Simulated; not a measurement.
# HNO3: a spread of methods and bases

Aim: run HNO3 under a spread of inputs, and see what each costs and gives.

Program: an electronic-structure code, Gaussian basis. Level of theory: the settings change from run to run. These are calculated values, not measurements.

## 1. The geometry

The structure was relaxed beforehand with PBE0-D4 in a triple-zeta def2 set.

SMILES `O=NOO`, 5 atoms, charge 0, spin multiplicity 1.

Atoms are counted from 1 here; the program's logs count them from 0.

Bond lengths: O1–N2 1.180 Å, N2–O3 1.353 Å, O3–O4 1.401 Å, O4–H5 0.984 Å. Angles: O1–N2–O3 114.6°, N2–O3–O4 114.1°, O3–O4–H5 101.0°.

Coordinates:

```mol
HNO3
  3D, bonds by distance, orders not assigned

  5  4  0  0  0  0  0  0  0  0999 V2000
    0.1363   -0.8353    0.9791 O   0  0
   -0.8718   -0.6283    0.4010 N   0  0
   -0.7752    0.2887   -0.5889 O   0  0
    0.5086    0.8269   -0.7477 O   0  0
    1.0021    0.3480   -0.0435 H   0  0
  1  2  8  0
  2  3  8  0
  3  4  8  0
  4  5  8  0
M  END
```

## 2. B97/x2c-TZVPPall

This run has density fitting with cc-pVTZ-jkfit.

in.yaml reads:

```yaml
crystal:
  periodic: [false, false, false]
  atoms:
    - {symbol: O, position_ang: [0.136323, -0.835291, 0.979144]}
    - {symbol: N, position_ang: [-0.871815, -0.628267, 0.401018]}
    - {symbol: O, position_ang: [-0.775156, 0.288655, -0.588927]}
    - {symbol: O, position_ang: [0.508585, 0.826855, -0.747666]}
    - {symbol: H, position_ang: [1.002064, 0.348049, -0.043550]}
basis:
  gaussian: {orbitals: x2c-TZVPPall, fitting: {mean_field: cc-pVTZ-jkfit}}
hamiltonian: {xc: {name: B97}}
output: {forces: true}
```

Command:

```
$ dft run in.yaml --threads 4 --pin off --events-out ev --progress --plain --max-ram 10444MiB
```

Log:

```text
Functional definition: B97
  name "B97"
  cite "Becke, J. Chem. Phys. 107, 8554 (1997) doi:10.1063/1.475007"
  parameter cx = 0.1943
  parameter cx0 = 0.8094
  parameter cx1 = 0.5073
  parameter cx2 = 0.7481
  parameter css0 = 0.1737
  parameter css1 = 2.3487
  parameter css2 = -2.4868
  parameter cos0 = 0.9454
  parameter cos1 = 0.7471
  parameter cos2 = -4.5961
  exchange = spin_sum(e_x_unif_s*poly(b97_u_x, cx0, cx1, cx2)) + cx*exact_x
  correlation = spin_sum(e_c_pw_same_spin*poly(b97_u_same, css0, css1, css2))
      + integral(e_c_pw_opposite_spin*poly(b97_u_opposite, cos0, cos1, cos2))
346 factors; integrals over basis functions are off by at most 6.9e-1 eV
mean field evaluation 1: about -7645.0978 eV, gradient 4.5e1 eV
mean field evaluation 2: about -7636.5315 eV, gradient 8.5e1 eV
mean field evaluation 4: about -7647.9007 eV, gradient 8.0e0 eV
mean field evaluation 8: about -7648.0237 eV, gradient 1.6e-1 eV
mean field -7648.02369506 eV, -281.0596867768 hartree, gradient 6.6e-5 eV, S^2 0.000000; 0 other end points of the search recorded, 0 dependent functions left out
the calculation of the forces begins
reference -7648.02370770 eV, -281.0596872414 hartree; 16, 16 occupied and 122, 122 virtual orbitals, 346 factors
Total energy: -7648.02370770 eV, -281.0596872414 hartree
Relativity: scalar
Atom 0 at     0.136323    -0.835291     0.979144 Å, force     0.637434    -0.225101     0.470343 eV/Å
Atom 1 at    -0.871815    -0.628267     0.401018 Å, force    -0.722282    -0.295043     0.081045 eV/Å
Atom 2 at    -0.775156     0.288655    -0.588927 Å, force    -0.448666     0.217897    -0.397950 eV/Å
Atom 3 at     0.508585     0.826855    -0.747666 Å, force     0.521482     0.270111    -0.121838 eV/Å
Atom 4 at     1.002064     0.348049    -0.043550 Å, force     0.012032     0.032136    -0.031599 eV/Å
Dipole moment:     0.151774    -0.029048     0.084630 e Å
```

It took 0.8 s on 4 threads of Intel Xeon 6975P-C, shared host.

Largest force 0.824 eV/Å, dipole 0.85 D.

## 3. B2PLYP/pcseg-2

Set apart from the defaults: coordinates scaled by 1.05.

in.yaml reads:

```yaml
crystal:
  periodic: [false, false, false]
  atoms:
    - {symbol: O, position_ang: [0.143140, -0.877055, 1.028102]}
    - {symbol: N, position_ang: [-0.915406, -0.659680, 0.421069]}
    - {symbol: O, position_ang: [-0.813914, 0.303088, -0.618373]}
    - {symbol: O, position_ang: [0.534015, 0.868197, -0.785049]}
    - {symbol: H, position_ang: [1.052167, 0.365451, -0.045727]}
basis:
  gaussian: {orbitals: pcseg-2}
hamiltonian: {xc: {name: B2PLYP}}
```

Same command.

Log:

```text
Functional definition: B2PLYP
  name "B2PLYP"
  cite "Grimme, J. Chem. Phys. 124, 034108 (2006) doi:10.1063/1.2148954"
  cite "Becke, Phys. Rev. A 38, 3098 (1988) doi:10.1103/PhysRevA.38.3098"
  cite "Lee, Yang & Parr, Phys. Rev. B 37, 785 (1988) doi:10.1103/PhysRevB.37.785"
  parameter a = 0.53
  parameter c = 0.27
  exchange = (1 - a)*b88_x + a*exact_x
  correlation = (1 - c)*lyp_c + c*(mp2_os + mp2_ss)
829 factors; integrals over basis functions are off by at most 9.2e-4 eV
mean field evaluation 1: about -7628.6186 eV, gradient 4.2e1 eV
mean field evaluation 2: about -7628.6249 eV, gradient 4.2e1 eV
mean field evaluation 4: about -7631.2930 eV, gradient 9.3e0 eV
mean field evaluation 8: about -7631.4675 eV, gradient 6.1e-1 eV
mean field evaluation 16: about -7631.4687 eV, gradient 1.9e-4 eV
mean field -7631.46870423 eV, -280.4513020851 hartree, gradient 3.1e-6 eV, S^2 0.000000; 0 other end points of the search recorded, 0 dependent functions left out
4 core orbitals not correlated: weight in the atoms' cores, before any rotation towards them, 1.000 or more for the frozen orbitals, at most 0.000 for the correlated occupied ones
reference -7631.46881069 eV, -280.4513059975 hartree; 12, 12 occupied and 118, 118 virtual orbitals, 829 factors
second order -31.86024552 eV of doubles, -0.00000000 eV of singles
Total energy: -7640.07107698 eV, -280.7674334528 hartree
```

It took 0.8 s on 4 threads of Intel Xeon 6975P-C, shared host.

## 4. LC-wPBE/cc-pVTZ-DK

in.yaml reads:

```yaml
crystal:
  periodic: [false, false, false]
  atoms:
    - {symbol: O, position_ang: [0.136323, -0.835291, 0.979144]}
    - {symbol: N, position_ang: [-0.871815, -0.628267, 0.401018]}
    - {symbol: O, position_ang: [-0.775156, 0.288655, -0.588927]}
    - {symbol: O, position_ang: [0.508585, 0.826855, -0.747666]}
    - {symbol: H, position_ang: [1.002064, 0.348049, -0.043550]}
basis:
  gaussian: {orbitals: cc-pVTZ-DK}
hamiltonian: {xc: {name: LC-wPBE}}
```

Same command.

Log:

```text
Functional definition: LC-wPBE
  name "LC-wPBE"
  cite "Vydrov & Scuseria, J. Chem. Phys. 125, 234109 (2006) doi:10.1063/1.2409292"
  cite "Heyd & Scuseria, J. Chem. Phys. 120, 7274 (2004) doi:10.1063/1.1668634"
  cite "Ernzerhof & Perdew, J. Chem. Phys. 109, 3313 (1998) doi:10.1063/1.476928"
  cite "Perdew, Burke & Ernzerhof, Phys. Rev. Lett. 77, 3865 (1996) doi:10.1103/PhysRevLett.77.3865"
  parent pbe
  parameter omega = 0.4/bohr
  exchange = pbe_x_sr(omega) + exact_x_lr(omega)
  correlation = pbe_c
739 factors; their error is unknown
182 factors; integrals over basis functions are off by at most 1.4e-5 eV
mean field evaluation 1: about -7642.3728 eV, gradient 4.6e1 eV
mean field evaluation 2: about -7640.2791 eV, gradient 6.1e1 eV
mean field evaluation 4: about -7645.5468 eV, gradient 3.9e0 eV
mean field evaluation 8: about -7645.5730 eV, gradient 2.1e-1 eV
mean field evaluation 16: about -7645.5433 eV, gradient 2.6e-4 eV
mean field -7645.54331372 eV, -280.9685344438 hartree, gradient 3.6e-5 eV, S^2 0.000000; 0 other end points of the search recorded, 0 dependent functions left out
reference -7645.54331372 eV, -280.9685344439 hartree; 16, 16 occupied and 118, 118 virtual orbitals, 739 factors
Total energy: -7645.54331372 eV, -280.9685344439 hartree
Relativity: scalar
```

Wall time 0.45 s (4 threads of Intel Xeon 6975P-C, shared host).

## 5. r2SCAN0/def2-mTZVP

Set apart from the defaults: D4 dispersion.

Changes to in.yaml since step 4:

```diff
@@ -9,3 +9,3 @@
 basis:
-  gaussian: {orbitals: cc-pVTZ-DK}
-hamiltonian: {xc: {name: LC-wPBE}}
+  gaussian: {orbitals: def2-mTZVP}
+hamiltonian: {xc: {name: r2SCAN0}, dispersion: d4}
```

The command is unchanged.

Log:

```text
Functional definition: r2SCAN0
  name "r2SCAN0"
  cite "Bursch, Neugebauer, Ehlert & Grimme, J. Chem. Phys. 156, 134105 (2022) doi:10.1063/5.0086040"
  cite "Furness, Kaplan, Ning, Perdew & Sun, J. Phys. Chem. Lett. 11, 8208 (2020) doi:10.1021/acs.jpclett.0c02405"
  cite "Furness, Kaplan, Ning, Perdew & Sun, J. Phys. Chem. Lett. 11, 9248 (2020) doi:10.1021/acs.jpclett.0c03077"
  parent r2scan
  parameter a = 0.25
  parameter k0 = 0.174
  parameter k1 = 0.065
  parameter a1 = 4.9479
  exchange = (1 - a)*r2scan_x(k0 = k0, k1 = k1, a1 = a1) + a*exact_x
  correlation = r2scan_c
638 factors; their error is unknown
mean field evaluation 1: about -7637.2007 eV, gradient 4.1e1 eV
mean field evaluation 2: about -7631.3727 eV, gradient 7.2e1 eV
mean field evaluation 4: about -7639.6117 eV, gradient 6.2e0 eV
mean field evaluation 8: about -7639.6878 eV, gradient 1.6e-1 eV
mean field evaluation 16: about -7639.7035 eV, gradient 2.1e-5 eV
mean field -7639.70354094 eV, -280.7539267523 hartree, gradient 2.1e-5 eV, S^2 0.000000; 0 other end points of the search recorded, 0 dependent functions left out
reference -7639.70354493 eV, -280.7539268990 hartree; 16, 16 occupied and 78, 78 virtual orbitals, 638 factors
Total energy: -7639.71880379 eV, -280.7544876521 hartree
```

It took 0.55 s on 4 threads of Intel Xeon 6975P-C, shared host.

## 6. r2SCAN0/def2-SVPD

Options: atoms shaken by 0.03 Å, D3(BJ) with three-body dispersion, high accuracy, the search for lower states set to light.

in.yaml reads:

```yaml
crystal:
  periodic: [false, false, false]
  atoms:
    - {symbol: O, position_ang: [0.126872, -0.872160, 0.927816]}
    - {symbol: N, position_ang: [-0.851832, -0.656505, 0.434072]}
    - {symbol: O, position_ang: [-0.760187, 0.278073, -0.582439]}
    - {symbol: O, position_ang: [0.519816, 0.802382, -0.756067]}
    - {symbol: H, position_ang: [0.990457, 0.300611, -0.107278]}
basis:
  gaussian: {orbitals: def2-SVPD}
hamiltonian: {xc: {name: r2SCAN0}, dispersion: d3bjatm}
accuracy: high
scf: {lower_state_search: light}
output: {forces: true}
```

The command is unchanged.

Log:

```text
Functional definition: r2SCAN0
  name "r2SCAN0"
  cite "Bursch, Neugebauer, Ehlert & Grimme, J. Chem. Phys. 156, 134105 (2022) doi:10.1063/5.0086040"
  cite "Furness, Kaplan, Ning, Perdew & Sun, J. Phys. Chem. Lett. 11, 8208 (2020) doi:10.1021/acs.jpclett.0c02405"
  cite "Furness, Kaplan, Ning, Perdew & Sun, J. Phys. Chem. Lett. 11, 9248 (2020) doi:10.1021/acs.jpclett.0c03077"
  parent r2scan
  parameter a = 0.25
  parameter k0 = 0.174
  parameter k1 = 0.065
  parameter a1 = 4.9479
  exchange = (1 - a)*r2scan_x(k0 = k0, k1 = k1, a1 = a1) + a*exact_x
  correlation = r2scan_c
1937 factors; integrals over basis functions are off by at most 3.1e-9 eV
mean field evaluation 1: about -7628.4323 eV, gradient 4.0e1 eV
mean field evaluation 2: about -7623.9269 eV, gradient 6.5e1 eV
mean field evaluation 4: about -7630.9935 eV, gradient 4.4e0 eV
mean field evaluation 8: about -7631.0395 eV, gradient 3.3e-1 eV
mean field evaluation 16: about -7631.0397 eV, gradient 3.8e-5 eV
mean field -7631.03974742 eV, -280.4355382131 hartree, gradient 1.1e-8 eV, S^2 0.000000; 0 other end points of the search recorded, 0 dependent functions left out
the calculation of the forces begins
reference -7631.03974811 eV, -280.4355382387 hartree; 16, 16 occupied and 81, 81 virtual orbitals, 1937 factors
Total energy: -7631.05529739 eV, -280.4361096639 hartree
Atom 0 at     0.126872    -0.872160     0.927816 Å, force     5.186845    -1.446093     3.072674 eV/Å
Atom 1 at    -0.851832    -0.656505     0.434072 Å, force    -4.810052     1.347288    -2.929519 eV/Å
Atom 2 at    -0.760187     0.278073    -0.582439 Å, force    -0.615500     0.289109    -0.321479 eV/Å
Atom 3 at     0.519816     0.802382    -0.756067 Å, force    -0.982737     0.465418    -0.825898 eV/Å
Atom 4 at     0.990457     0.300611    -0.107278 Å, force     1.221443    -0.655721     1.004222 eV/Å
Dipole moment:     0.175393    -0.116756     0.169672 e Å
```

Wall time 1.7 s (4 threads of Intel Xeon 6975P-C, shared host); peak memory 0.33 GiB.

Largest force 6.200 eV/Å, dipole 1.30 D.

## 7. B3LYP/x2c-TZVPPall

This run has a grid of angular degree 47, D3(BJ) dispersion.

in.yaml reads:

```yaml
crystal:
  periodic: [false, false, false]
  atoms:
    - {symbol: O, position_ang: [0.136323, -0.835291, 0.979144]}
    - {symbol: N, position_ang: [-0.871815, -0.628267, 0.401018]}
    - {symbol: O, position_ang: [-0.775156, 0.288655, -0.588927]}
    - {symbol: O, position_ang: [0.508585, 0.826855, -0.747666]}
    - {symbol: H, position_ang: [1.002064, 0.348049, -0.043550]}
basis:
  gaussian: {orbitals: x2c-TZVPPall, final_grid: {core_spheres: 20, valence_spheres: 16, degree: 47}}
hamiltonian: {xc: {name: B3LYP}, dispersion: d3bj}
output: {forces: true}
```

Launched as before.

Log:

```text
Functional definition: B3LYP
  name "B3LYP"
  cite "Stephens, Devlin, Chabalowski & Frisch, J. Phys. Chem. 98, 11623 (1994) doi:10.1021/j100096a001"
  cite "Becke, Phys. Rev. A 38, 3098 (1988) doi:10.1103/PhysRevA.38.3098"
  cite "Lee, Yang & Parr, Phys. Rev. B 37, 785 (1988) doi:10.1103/PhysRevB.37.785"
  cite "Vosko, Wilk & Nusair, Can. J. Phys. 58, 1200 (1980) doi:10.1139/p80-159"
  parameter a0 = 0.2
  parameter ax = 0.72
  parameter ac = 0.81
  exchange = (1 - a0 - ax)*slater_x + ax*b88_x + a0*exact_x
  correlation = (1 - ac)*vwn_rpa_c + ac*lyp_c
667 factors; their error is unknown
mean field evaluation 1: about -7647.3550 eV, gradient 4.7e1 eV
mean field evaluation 2: about -7638.1913 eV, gradient 8.9e1 eV
mean field evaluation 4: about -7650.4327 eV, gradient 8.1e0 eV
mean field evaluation 8: about -7650.5720 eV, gradient 4.7e-1 eV
mean field evaluation 16: about -7650.5723 eV, gradient 1.9e-4 eV
mean field -7650.57226743 eV, -281.1533450838 hartree, gradient 4.3e-5 eV, S^2 0.000000; 0 other end points of the search recorded, 0 dependent functions left out
the calculation of the forces begins
reference -7650.57242418 eV, -281.1533508444 hartree; 16, 16 occupied and 122, 122 virtual orbitals, 667 factors
Total energy: -7650.66944655 eV, -281.1569163506 hartree
Relativity: scalar
Atom 0 at     0.136323    -0.835291     0.979144 Å, force     0.459094    -0.185001     0.364193 eV/Å
Atom 1 at    -0.871815    -0.628267     0.401018 Å, force    -0.557392    -0.334344     0.181672 eV/Å
Atom 2 at    -0.775156     0.288655    -0.588927 Å, force    -0.625818     0.154077    -0.387702 eV/Å
Atom 3 at     0.508585     0.826855    -0.747666 Å, force     0.658788     0.322865    -0.133449 eV/Å
Atom 4 at     1.002064     0.348049    -0.043550 Å, force     0.065328     0.042403    -0.024714 eV/Å
Dipole moment:     0.153476    -0.031189     0.087605 e Å
```

Wall time 0.8 s (4 threads of Intel Xeon 6975P-C, shared host).

Largest force 0.752 eV/Å, dipole 0.86 D.

## 8. B2PLYP/def2-SVPD

Set apart from the defaults: multiplicity 3, atoms shaken by 0.15 Å.

in.yaml reads:

```yaml
crystal:
  periodic: [false, false, false]
  atoms:
    - {symbol: O, position_ang: [0.225102, -1.104305, 0.810360]}
    - {symbol: N, position_ang: [-0.704537, -0.424640, 0.504671]}
    - {symbol: O, position_ang: [-0.688962, 0.306793, -0.676463]}
    - {symbol: O, position_ang: [0.330743, 0.701382, -0.831642]}
    - {symbol: H, position_ang: [0.801375, 0.094218, -0.180915]}
basis:
  gaussian: {orbitals: def2-SVPD}
magnetization: {spin_polarized: true, initial_magnetization: 2}
hamiltonian: {xc: {name: B2PLYP}}
```

Same command.

Log:

```text
Functional definition: B2PLYP
  name "B2PLYP"
  cite "Grimme, J. Chem. Phys. 124, 034108 (2006) doi:10.1063/1.2148954"
  cite "Becke, Phys. Rev. A 38, 3098 (1988) doi:10.1103/PhysRevA.38.3098"
  cite "Lee, Yang & Parr, Phys. Rev. B 37, 785 (1988) doi:10.1103/PhysRevB.37.785"
  parameter a = 0.53
  parameter c = 0.27
  exchange = (1 - a)*b88_x + a*exact_x
  correlation = (1 - c)*lyp_c + c*(mp2_os + mp2_ss)
946 factors; integrals over basis functions are off by at most 7.5e-4 eV
mean field evaluation 1: about -7615.6184 eV, gradient 2.4e1 eV
mean field evaluation 2: about -7616.0042 eV, gradient 2.5e1 eV
mean field evaluation 4: about -7618.0803 eV, gradient 5.8e0 eV
mean field evaluation 8: about -7618.2147 eV, gradient 2.2e-1 eV
mean field evaluation 16: about -7618.2157 eV, gradient 1.1e-2 eV
mean field evaluation 32: about -7618.2158 eV, gradient 3.8e-6 eV
mean field -7618.21575418 eV, -279.9642651540 hartree, gradient 3.8e-6 eV, S^2 2.017339; 2 other end points of the search recorded, 0 dependent functions left out
4 core orbitals not correlated: weight in the atoms' cores, before any rotation towards them, 1.000 or more for the frozen orbitals, at most 0.000 for the correlated occupied ones
reference -7618.21589854 eV, -279.9642704592 hartree; 13, 11 occupied and 80, 82 virtual orbitals, 946 factors
second order -24.01049522 eV of doubles, -0.00000000 eV of singles
Total energy: -7624.69873225 eV, -280.2025102038 hartree
```

Wall time 1.1 s (4 threads of Intel Xeon 6975P-C, shared host).

⟨S²⟩ 2.017.

## 9. wB97/def2-mTZVP

Options: high accuracy.

in.yaml reads:

```yaml
crystal:
  periodic: [false, false, false]
  atoms:
    - {symbol: O, position_ang: [0.136323, -0.835291, 0.979144]}
    - {symbol: N, position_ang: [-0.871815, -0.628267, 0.401018]}
    - {symbol: O, position_ang: [-0.775156, 0.288655, -0.588927]}
    - {symbol: O, position_ang: [0.508585, 0.826855, -0.747666]}
    - {symbol: H, position_ang: [1.002064, 0.348049, -0.043550]}
basis:
  gaussian: {orbitals: def2-mTZVP}
hamiltonian: {xc: {name: wB97}}
accuracy: high
```

Same command.

Log:

```text
Functional definition: wB97
  name "wB97"
  cite "Chai & Head-Gordon, J. Chem. Phys. 128, 084106 (2008) doi:10.1063/1.2834918"
  cite "Becke, J. Chem. Phys. 107, 8554 (1997) doi:10.1063/1.475007"
  parameter omega = 0.4/bohr
  parameter cx1 = 1.13116
  parameter cx2 = -2.74915
  parameter cx3 = 12.0900
  parameter cx4 = -5.71642
  parameter css1 = -2.55352
  parameter css2 = 11.8926
  parameter css3 = -26.9452
  parameter css4 = 17.0927
  parameter cos1 = 3.99051
  parameter cos2 = -17.0066
  parameter cos3 = 1.07292
  parameter cos4 = 8.88211
  # The coefficients of nought are those of the uniform gas.
  exchange = spin_sum(e_x_unif_sr(omega)*poly(b97_u_x, 1, cx1, cx2, cx3, cx4)) + exact_x_lr(omega)
  correlation = spin_sum(e_c_pw_same_spin*poly(b97_u_same, 1, css1, css2, css3, css4))
      + integral(e_c_pw_opposite_spin*poly(b97_u_opposite, 1, cos1, cos2, cos3, cos4))
1740 factors; integrals over basis functions are off by at most 3.7e-9 eV
459 factors; integrals over basis functions are off by at most 1.3e-9 eV
mean field evaluation 1: about -7640.6167 eV, gradient 4.4e1 eV
mean field evaluation 2: about -7638.8590 eV, gradient 5.8e1 eV
mean field evaluation 4: about -7643.7265 eV, gradient 3.8e0 eV
mean field evaluation 8: about -7643.7575 eV, gradient 2.6e-1 eV
mean field evaluation 16: about -7643.7580 eV, gradient 1.7e-4 eV
mean field -7643.75804792 eV, -280.9029271357 hartree, gradient 3.0e-8 eV, S^2 0.000000; 0 other end points of the search recorded, 0 dependent functions left out
reference -7643.75804736 eV, -280.9029271153 hartree; 16, 16 occupied and 78, 78 virtual orbitals, 1740 factors
Total energy: -7643.75804736 eV, -280.9029271153 hartree
```

Wall time 2.2 s (4 threads of Intel Xeon 6975P-C, shared host); peak memory 0.37 GiB.

## 10. PBEsol/def2-mTZVP

Options: charge -1, multiplicity 2, D4 dispersion.

Changes to in.yaml since step 9:

```diff
@@ -10,3 +10,5 @@
   gaussian: {orbitals: def2-mTZVP}
-hamiltonian: {xc: {name: wB97}}
-accuracy: high
+total_charge: -1
+magnetization: {spin_polarized: true, initial_magnetization: 1}
+hamiltonian: {xc: {name: PBEsol}, dispersion: d4}
+output: {forces: true}
```

Same command.

Log:

```text
Functional definition: PBEsol
  name "PBEsol"
  cite "Perdew et al., Phys. Rev. Lett. 100, 136406 (2008) doi:10.1103/PhysRevLett.100.136406"
  cite "Perdew, Burke & Ernzerhof, Phys. Rev. Lett. 77, 3865 (1996) doi:10.1103/PhysRevLett.77.3865"
  parent pbesol
  exchange = pbesol_x
  correlation = pbesol_c
638 factors; their error is unknown
mean field evaluation 1: about -7609.1432 eV, gradient 2.9e1 eV
mean field evaluation 2: about -7573.5511 eV, gradient 9.8e1 eV
mean field evaluation 4: about -7611.6221 eV, gradient 1.2e1 eV
mean field evaluation 8: about -7612.0650 eV, gradient 1.5e-1 eV
mean field evaluation 16: about -7612.0608 eV, gradient 1.5e-4 eV
mean field -7612.06075826 eV, -279.7380732259 hartree, gradient 1.8e-5 eV, S^2 0.752047; 3 other end points of the search recorded, 0 dependent functions left out
the calculation of the forces begins
reference -7612.06077803 eV, -279.7380739527 hartree; 17, 16 occupied and 77, 78 virtual orbitals, 638 factors
Total energy: -7612.08178624 eV, -279.7388459901 hartree
Atom 0 at     0.136323    -0.835291     0.979144 Å, force     7.820069    -1.499930     4.366357 eV/Å
Atom 1 at    -0.871815    -0.628267     0.401018 Å, force    -8.021815    -1.704493    -0.860131 eV/Å
Atom 2 at    -0.775156     0.288655    -0.588927 Å, force    -1.921743     2.174673    -3.087849 eV/Å
Atom 3 at     0.508585     0.826855    -0.747666 Å, force     2.094940     1.889557    -1.387809 eV/Å
Atom 4 at     1.002064     0.348049    -0.043550 Å, force     0.028549    -0.859807     0.969432 eV/Å
Dipole moment:     0.253557     0.195997    -0.131465 e Å
```

It took 0.6 s on 4 threads of Intel Xeon 6975P-C, shared host.

Largest force 9.081 eV/Å, ⟨S²⟩ 0.752.

## 11. All runs side by side

```tsv
level	charge	multiplicity	geometry	functions	energy (eV)	time
B97/x2c-TZVPPall	0	1	relaxed	138	-7648.024	0.8 s
B2PLYP/pcseg-2	0	1	scaled	134	-7640.071	0.8 s
LC-wPBE/cc-pVTZ-DK	0	1	relaxed	134	-7645.543	0.45 s
r2SCAN0/def2-mTZVP	0	1	relaxed	94	-7639.719	0.55 s
r2SCAN0/def2-SVPD	0	1	shaken	97	-7631.055	1.7 s
B3LYP/x2c-TZVPPall	0	1	relaxed	138	-7650.669	0.8 s
B2PLYP/def2-SVPD	0	3	shaken	97	-7624.699	1.1 s
wB97/def2-mTZVP	0	1	relaxed	94	-7643.758	2.2 s
PBEsol/def2-mTZVP	-1	2	relaxed	94	-7612.082	0.6 s
```

## 12. What came out

| quantity | value |
| --- | --- |
| runs | 9 |
| quickest | LC-wPBE/cc-pVTZ-DK, 0.45 s |
| slowest | wB97/def2-mTZVP, 2.2 s |
| spread of total energies, same state and geometry | 11.0 eV |
| dipole, same state and geometry | 0.85 to 0.86 D |

**Reading.** Run time spans a factor of 5, from LC-wPBE/cc-pVTZ-DK to wB97/def2-mTZVP. The jobs differ in tasks and options as well as level. The totals spread over 11 eV; they can't be compared across methods or bases. At the PBE0-D4/def2-TZVP geometry and in the same state, runs without warnings or point charges leave forces up to 0.82 eV/Å (B97/x2c-TZVPPall), against 6.2 eV/Å where the atoms were moved.
